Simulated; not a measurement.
We consider rock-salt RbI, described by revPBE (PAW).

Settings: plane-wave cutoff 520 eV, 8×8×8 k mesh, Fermi–Dirac smearing 0.01 eV, scalar-relativistic PAW data made under PBE.

Pressure at four volumes; x = ln(V/57.328 Å³). One pressure is withheld.

| V (Å³/atom) | x | P (GPa) |
|---|---|---|
| 53.888 | -0.0619 | 0.513 |
| 57.328 | 0.0000 | 0.000 |
| 59.621 | 0.0392 | -0.255 |
| 60.767 | 0.0583 | ? |

Task: Pass a parabola P(x) through the three rows shown, estimate the bulk modulus and its pressure derivative near zero pressure, and predict the withheld pressure.

Result: Slopes between the rows: (0.000 − (0.513))/(0.0000 − (-0.0619)) = -8.29 and (-0.255 − (0.000))/(0.0392 − (0.0000)) = -6.51 GPa. Their difference over the span 0.1011 is c = 1.78/0.1011 = 17.6 GPa, so P(x) = 0.513 + (-8.29)(x − (-0.0619)) + 17.6 (x − (-0.0619))(x − (0.0000)). At the middle row B = −dP/dx = −[-8.29 + 17.6 × 0.0619] = 7.2 GPa, and B′ = dB/dP = 2c/B = 4.9. At x = 0.0583 the parabola gives -0.360 GPa; the run gives -0.363 GPa. The Birch–Murnaghan fit to the energies at all volumes has B0 = 7.15 GPa and B′ = 4.8.

Measured, for comparison: bulk modulus 13.1 GPa (4 K, zero-point motion not removed; as tabulated in Doll and Stoll (1998), arXiv:cond-mat/9801031). Computed (rounded) less measured: bulk modulus -45 %.

Note: the cell is over a tenth larger than the published one: the level's own overestimate first of all, though another phase or state, or a fault of the published cell, is possible.

Spin–orbit coupling is not included.

The program is an electronic-structure code.
